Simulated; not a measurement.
# NH (singlet): correlated methods under varied settings, part 2 of 2

Gaussian basis; the settings change from run to run. Earlier steps stand in the parts before.

### Step 9. CCSDT(Q)/STO-3G

File in.yaml:

```yaml
crystal:
  periodic: [false, false, false]
  atoms:
    - {symbol: N, position_ang: [0.000000, 0.000000, 0.000000]}
    - {symbol: H, position_ang: [0.000000, 0.000000, 1.036583]}
basis:
  gaussian: {orbitals: STO-3G}
magnetization: {spin_polarized: false}
hamiltonian: {xc: {name: B3LYP}}
correlation: {method: ccsdt_q, electrons: outside_noble_gas}
accuracy: high
output: {forces: true}
```

Started as:

```
dft run in.yaml --threads 1 --pin off --events-out ev --progress --plain --max-ram 2393MiB
```

Output:

```text
Functional definition: B3LYP
  name "B3LYP"
  cite "Stephens, Devlin, Chabalowski & Frisch, J. Phys. Chem. 98, 11623 (1994) doi:10.1021/j100096a001"
  cite "Becke, Phys. Rev. A 38, 3098 (1988) doi:10.1103/PhysRevA.38.3098"
  cite "Lee, Yang & Parr, Phys. Rev. B 37, 785 (1988) doi:10.1103/PhysRevB.37.785"
  cite "Vosko, Wilk & Nusair, Can. J. Phys. 58, 1200 (1980) doi:10.1139/p80-159"
  parameter a0 = 0.2
  parameter ax = 0.72
  parameter ac = 0.81
  exchange = (1 - a0 - ax)*slater_x + ax*b88_x + a0*exact_x
  correlation = (1 - ac)*vwn_rpa_c + ac*lyp_c
77 factors; integrals over basis functions are off by at most 1.1e-8 eV
mean field evaluation 1: about -1479.9255 eV, gradient 5.2e0 eV
mean field evaluation 2: about -1479.9192 eV, gradient 5.2e0 eV
mean field evaluation 4: about -1480.0485 eV, gradient 7.9e-2 eV
mean field evaluation 8: about -1480.0484 eV, gradient 8.6e-8 eV
mean field -1480.04836503 eV, -54.3907742021 hartree, gradient 3.4e-8 eV, S^2 0.000000; 0 other end points of the search recorded, 0 dependent functions left out; unrestricted orbitals would lower it
mean field evaluation 16: about -1475.0835 eV, gradient 2.9e0 eV
unrestricted determinant -1475.30485166 eV, -54.2164533011 hartree, S^2 1.0000
1 core orbitals not correlated: weight in the atoms' cores, before any rotation towards them, 1.000 or more for the frozen orbitals, at most 0.000 for the correlated occupied ones
reference -1473.04788098 eV, -54.1335111584 hartree; 3, 3 occupied and 2, 2 virtual orbitals, 77 factors
second order -0.71364847 eV of doubles, -0.01316769 eV of singles
cycle   1  -0.99832011 eV  change   -2.7e-1 eV  update   4.9e-2
cycle   2  -1.21424112 eV  change   -2.2e-1 eV  update   2.9e-2
cycle   3  -1.23709621 eV  change   -2.3e-2 eV  update   1.8e-2
cycle   4  -1.26151155 eV  change   -2.4e-2 eV  update   1.7e-2
cycle   5  -1.36500051 eV  change   -1.0e-1 eV  update   1.7e-2
cycle   6  -1.85813687 eV  change   -4.9e-1 eV  update   1.5e-2
cycle   7  -1.54597640 eV  change    3.1e-1 eV  update   1.3e-2
cycle   8  -1.70204070 eV  change   -1.6e-1 eV  update   8.0e-3
cycle   9  -1.69019615 eV  change    1.2e-2 eV  update   1.1e-3
cycle  10  -1.68657260 eV  change    3.6e-3 eV  update   2.7e-4
cycle  11  -1.68516744 eV  change    1.4e-3 eV  update   4.6e-5
cycle  12  -1.68640469 eV  change   -1.2e-3 eV  update   7.2e-5
cycle  13  -1.68621527 eV  change    1.9e-4 eV  update   1.0e-5
cycle  14  -1.68629827 eV  change   -8.3e-5 eV  update   3.5e-6
cycle  15  -1.68626368 eV  change    3.5e-5 eV  update   2.9e-6
cycle  16  -1.68625980 eV  change    3.9e-6 eV  update   4.1e-7
cycle  17  -1.68625778 eV  change    2.0e-6 eV  update   2.8e-7
cycle  18  -1.68625644 eV  change    1.3e-6 eV  update   1.3e-7
cycle  19  -1.68625651 eV  change   -7.4e-8 eV  update   4.2e-8
cycle  20  -1.68625715 eV  change   -6.4e-7 eV  update   1.4e-7
cycle  21  -1.68625693 eV  change    2.2e-7 eV  update   1.7e-7
cycle  22  -1.68625550 eV  change    1.4e-6 eV  update   1.6e-7
cycle  23  -1.68625574 eV  change   -2.4e-7 eV  update   6.6e-8
cycle  24  -1.68625569 eV  change    4.1e-8 eV  update   8.6e-8
cycle  25  -1.68625562 eV  change    7.3e-8 eV  update   7.8e-8
cycle  26  -1.68625547 eV  change    1.5e-7 eV  update   7.2e-8
cycle  27  -1.68625533 eV  change    1.4e-7 eV  update   6.2e-8
cycle  28  -1.68625413 eV  change    1.2e-6 eV  update   5.3e-8
cycle  29  -1.68625453 eV  change   -3.9e-7 eV  update   2.6e-8
cycle  30  -1.68625452 eV  change   3.5e-10 eV  update  4.1e-10
perturbative correction -0.00001273 eV, -0.0000004678 hartree
WARN: these amplitudes may be one of several solutions (largest doubles amplitude 1.00, level shift 0.00 eV)
the calculation of the forces begins
WARN: the method's energy lies above the unrestricted determinant's, so it is not that of the lowest state
Total energy: -1474.73414824 eV, -54.1954803371 hartree
Atom 0 at     0.000000     0.000000     0.000000 Å, force     0.000000    -0.000000    -3.654671 eV/Å
Atom 1 at     0.000000     0.000000     1.036583 Å, force     0.000000    -0.000000     3.654671 eV/Å
Dipole moment:     0.000000    -0.000000     0.253114 e Å
```

It took 1.3 s on 1 thread of Arm Neoverse N1, shared host.

From the report: correlation -1.6863 eV; T1 0.005; largest double amplitude 1.00. The orbitals are Kohn-Sham ones, so correlation energy and T1 don't compare with those on Hartree-Fock orbitals. The report flags that the cluster equations may have other roots.

### Step 10. CASSCF(2,2)/cc-pVDZ

File in.yaml:

```yaml
crystal:
  periodic: [false, false, false]
  atoms:
    - {symbol: N, position_ang: [0.000000, 0.000000, 0.000000]}
    - {symbol: H, position_ang: [0.000000, 0.000000, 1.036583]}
basis:
  gaussian: {orbitals: cc-pVDZ}
hamiltonian: {pseudopotentials: {relativity: scalar}}
correlation: {active_space: {window: {electrons: 2, orbitals: 2}}}
output: {forces: true}
```

The command is unchanged.

Output:

```text
Functional definition: HF
  name "HF"
  cite "Fock, Z. Phys. 61, 126 (1930) doi:10.1007/BF01340294"
  parent pbe
  exchange = exact_x
  correlation = 0
182 factors; integrals over basis functions are off by at most 5.8e-4 eV
mean field evaluation 1: about -1493.3037 eV, gradient 8.4e0 eV
mean field evaluation 2: about -1493.3036 eV, gradient 8.4e0 eV
mean field evaluation 4: about -1493.5047 eV, gradient 3.6e-1 eV
mean field evaluation 8: about -1493.5052 eV, gradient 2.6e-5 eV
mean field evaluation 16: about -1493.5052 eV, gradient 6.1e-5 eV
mean field -1493.50522349 eV, -54.8853046290 hartree, gradient 1.4e-6 eV, S^2 0.000000; 2 other end points of the search recorded, 0 dependent functions left out
reference -1493.50522349 eV, -54.8853046290 hartree; 4, 4 occupied and 15, 15 virtual orbitals, 182 factors
state -1494.41763629 eV, -54.9188351811 hartree
the orbitals are reached from a further start. From the first start the search ends at -1494.09118091 eV, -54.9068381672 hartree
the calculation of the forces begins
Total energy: -1494.41763629 eV, -54.9188351811 hartree
Relativity: scalar
Atom 0 at     0.000000     0.000000     0.000000 Å, force    -0.000000    -0.000000     0.385901 eV/Å
Atom 1 at     0.000000     0.000000     1.036583 Å, force     0.000000     0.000000    -0.385901 eV/Å
Dipole moment:    -0.000000    -0.000000     0.347869 e Å
```

It took 0.21 s on 1 thread of Arm Neoverse N1, shared host.

From the report: 4 determinants; active occupations 1.00, 1.00.

### Step 11. The runs in one table

 † marks a result that the program doubts.

```csv
level,correlated,functions,energy (eV),time
CCSD(T) on UHF/aug-cc-pVDZ †,valence,32,-1499.1123,3.9 s
MP2 on RHF/aug-cc-pVDZ,all,32,-1496.5254,0.24 s
CCSD on UHF/def2-mTZVP †,outside noble gas,22,-1498.8990,0.76 s
"NEVPT4(SD)(6,4)/aug-cc-pVDZ (mean of several states)",outside noble gas,32,-1497.2426,0.87 s
BCCD on UHF/def2-SVPD †,outside noble gas,28,-1497.3740,1.3 s
BCCD on RHF/6-31++G**,valence,25,-1496.9840,0.6 s
"NEVPT2(2,3)/STO-3G",outside noble gas,6,-1474.4697,0.09 s
CCSDT(Q)/STO-3G (on B3LYP orbitals) †,outside noble gas,6,-1474.7341,1.3 s
"CASSCF(2,2)/cc-pVDZ (relativity set)",,19,-1494.4176,0.21 s
```

### Step 12. Results

What follows sums up all 2 parts.

| quantity | value |
| --- | --- |
| runs | 9 |
| quickest | NEVPT2(2,3)/STO-3G, 0.09 s |
| slowest | CCSD(T) on UHF/aug-cc-pVDZ †, 3.9 s |

What this shows: Total energies in different bases, with other cores or another treatment of relativity can't be set against each other. CCSD(T) on UHF/aug-cc-pVDZ † took 43 times as long as NEVPT2(2,3)/STO-3G; the jobs differ in more than the method.
